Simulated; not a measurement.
# How well does each level of theory give the bulk modulus of bcc Cs?

Reference value: 2.1 GPa (measured, corrected for temperature and zero-point phonon effects, sources range from 2.1 to 2.3; as tabulated in Levämäki et al. (2014), arXiv:1402.3671).

What do LDA, PBE, PBE-D3(BJ), r²SCAN, PBE0 give, and how far is each from the reference?


```
level (code)         value (GPa)  cell (Å³/atom)  error (%)
-------------------  -----------  --------------  ---------
LDA                 2.4           95.85      +14.3
PBE                 2.0          116.96       -4.8
PBE-D3(BJ)          2.2          110.16       +4.8
r²SCAN              1.8          123.41      -14.3
PBE0                1.9          123.26       -9.5
```

With a margin of 11.1 % (twice that across the reference) picked here for doubts on the reference and the settings, these levels can't be ranked.

Each level is taken at its own relaxed cell. Cutoffs and k meshes differ between the levels. The program's density-functional and Hartree–Fock values are scalar-relativistic unless marked +SOC, with PAW data made under PBE.

Differences are worked out from the printed values.

The program is a first-principles code.
